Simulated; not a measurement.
## Interface stability: competition for nitrogen

A comparison from first-principles data. At an interface, nitrogen moves towards the element that binds it most strongly. Formation energy per nitrogen atom ranks the binary nitrides, and the reference for it cancels in every difference.

The yardstick is β-Si3N4. Reaction per N atom: the row's nitride plus the reference's other element gives the reference nitride plus the row's element.

**Data**

Computed with a plane-wave PAW program, with an older set of its potentials. ΔH_f: r²SCAN, 0 K, against the elements in the same set-up, no fitted corrections; the partner's electronegativity: pymatgen's element table.

Model: energy per N = ΔH_f × atoms per N; reaction energy = reference − row (positive: the row is not reduced).

| crystal | ΔH_f (eV/atom) | atoms per N | electronegativity of the partner (Pauling) | measured ΔH_f (eV/atom) | energy per N (eV) | reaction energy (eV) |
|---|---|---|---|---|---|---|
| GaN (wurtzite) | −0.644 | 2.000 | 1.81 | – | −1.288 | −0.94 |
| Ta3N5 (Cmcm, oS32) | −1.270 | 1.600 | 1.50 | – | −2.032 | −0.19 |
| β-Si3N4, reference | −1.271 | 1.750 | 1.90 | – | −2.224 | 0.00 |
| TaN (P-62m, hP6) | −1.354 | 2.000 | 1.50 | – | −2.708 | 0.48 |
| AlN (wurtzite) | −1.622 | 2.000 | 1.61 | – | −3.244 | 1.02 |
| ZrN (rock salt) | −1.932 | 2.000 | 1.33 | −1.89 | −3.864 | 1.64 |
| YN (rock salt) | −1.970 | 2.000 | 1.22 | −1.55 | −3.940 | 1.72 |

Not checked to be the ambient phase: Ta3N5 (Cmcm, oS32). No claim is made that these are known or stable phases: TaN (P-62m, hP6). Spin–orbit coupling is left out unless named. No other phase of the formula is at hand at the same level beside Ta3N5 (Cmcm, oS32), TaN (P-62m, hP6). ΔH_f counts from the lowest computed solid of each element, oxygen or nitrogen as a molecular crystal: Al (Fm-3m), Ga (Cmce), N (Pa-3), Si (Fd-3m), Ta (Im-3m), Y (P6_3/mmc), Zr (P6_3/mmc).

**Worked example**

For Ta3N5 (Cmcm, oS32), step by step:

energy per N: −1.270 × 1.600 = −2.032 eV; reaction energy: (−2.224) − (−2.032) = −0.19 eV.

**Result**

In order of reaction energy, most stable first: YN (1.72 ± 0.084) ≈ ZrN (1.64 ± 0.084), AlN (1.02 ± 0.084), TaN (P-62m, hP6) (0.48 ± 0.084), β-Si3N4 (0.00 ± 0.074), Ta3N5 (Cmcm, oS32) (−0.19 ± 0.069), GaN (−0.94 ± 0.084). The ± follows from allowances picked for this note (ΔH_f 0.04 eV/atom, 0.025 eV on the figure itself), carried to first order and added in quadrature, each row's own inputs moving alone; ≈ joins neighbours closer than their two ± added in quadrature. 4 of the 6 others clearly beat the reference on this figure.

Energy per N rises with the partner's electronegativity in these rows (rank correlation 0.72 over 7 rows). The usual reason: electropositive partners give up charge most readily and bind nitrogen hardest.

Not reduced by the reference's element: TaN (P-62m, hP6), AlN, ZrN, YN (the elements of such rows can in turn scavenge nitrogen from β-Si3N4). Reduced: GaN, Ta3N5 (Cmcm, oS32).

ΔH_f, computed minus measured: ZrN −0.04 eV/atom, YN −0.42 eV/atom. The miss passes 2.5 times the allowance (10 % at least for gaps, and where none is set) for YN; the cause may lie in the method, in the phase or state computed, or in the measured entry.

**Caveats**

Lower nitrides of the row's element, ternary and intermetallic products and entropy are ignored and can undo a positive result. Uncorrected formation energies carry the functional's error for the molecule, which cancels in the reaction energy. Phases over 50 meV/atom above the lowest one at hand were not drawn (by r²SCAN where it compared them, else by the largest value; a layered or molecular lowest phase counts only with a dispersion term); other phases could lie lower still. Rows were sampled with a lean to familiar crystals, related or not, whatever their agreement with measurement; tables with many equal figures were not kept. Limits of the draw: ΔH_f under −0.1 eV/atom; for ΔH_f, runs without a dispersion term, no Mn, and elements whose lowest cell is their usual one. As a rule kept out of such tables: 4f compounds, open-shell compounds run without a Hubbard term, cells found unstable in the tests at hand, cells close to a higher symmetry, and runs set to a pressure or over 12 % in volume from the crystal's fullest run. A dash marks a value that is not given here.

A measured value of the kinds listed is shown where the reference table holds a checked lead value of that kind for the structure, not marked there as doubtful, approximate or recalled, whatever its agreement with ours; values from the Materials Project, the COD, web pages and sources after 2024 are not used, and direct gaps only where our runs find the gap direct. Measured values: ZrN ΔH_f (room temperature; 298 K), YN ΔH_f (room temperature; 298 K), as given in Friedrich et al. 2024, arXiv:2310.18187. Differences from them hold thermal and zero-point effects unless the basis says static lattice.
